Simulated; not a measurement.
Data sheet: SnPd3 (DFT)

SnPd3:
```
CELL_PARAMETERS angstrom
      3.93837     0.00000     0.00000
      0.00000     3.93837     0.00000
      0.00000     0.00000     3.93837
ATOMIC_POSITIONS crystal
  Sn 0.00000 0.00000 0.00000
  Pd 0.00000 0.50000 0.50000
  Pd 0.50000 0.00000 0.50000
  Pd 0.50000 0.50000 0.00000
```

Space group Pm-3m (No. 221), Cu3Au type; conventional cell a = b = c = 3.938 Å, α = β = γ = 90.00°.

Method: LDA (plane waves, PAW). The cell and atoms are relaxed at this level. Other levels are named where they apply.

**Cell and energy**

* **Volume per atom**: 15.27 Å³
* **Density**: 11.91 g/cm³
* **Formation energy from the elements (no fitted shifts)**: -0.54 eV/atom

**Electronic structure**

* **Electronic character**: metallic (no gap)
* **Density of states at the Fermi level**: 0.16 states/eV per atom (mean over ±0.08 eV)

**Mechanics**

- Bulk modulus (Birch–Murnaghan fit) = 196 GPa
- Pressure derivative B′ = 5.3
- Elastic constants (relaxed ions, GPa) = C11 = 268, C12 = 161, C44 = 87.3
- Mechanical stability = stable (all eigenvalues of C positive)
- Hill bulk and shear moduli = 196 and 71.8 GPa
- Young's modulus = 192 GPa
- Poisson's ratio = 0.34
- Debye temperature from the elastic constants = 331 K

**Phonons**

- Highest zone-centre frequency = 214 cm⁻¹
- Zone-centre stability = no imaginary mode at Γ

Measured values beside these (the calculation is for a static lattice, so differences also hold thermal and zero-point effects unless the basis says static lattice):

| quantity | measured | LDA | basis and source |
|---|---|---|---|
| ΔH_f (eV/atom) | -0.60 | -0.54 | room temperature; 298 K; as given in Amanda Wang, Ryan Kingsbury, Matthew McDermott et al., Scientific Reports (2021), doi:10.1038/s41598-021-94550-5 |

The workflow started from a Materials Project entry (that database holds measured and hypothetical structures alike); the Crystallography Open Database files this formula in space group No. 221, but the cells were not matched. Whether it is the stable phase at ambient conditions was not checked. The cell was relaxed with LDA under the symmetry of its start. The run is not spin-polarised. As this level gives no gap, shear constants depend on the k-mesh and smearing (Fermi–Dirac, 0.1 eV here). As this level gives no gap, phonon frequencies hold no LO–TO term and depend on the k-mesh and smearing (Fermi–Dirac, 0.1 eV here). The references are the lowest solids computed at this level, not always the standard phases. Scalar-relativistic: spin–orbit coupling is off unless named, which matters more the heavier the elements.

Potentials: the later of the program's two PAW sets.
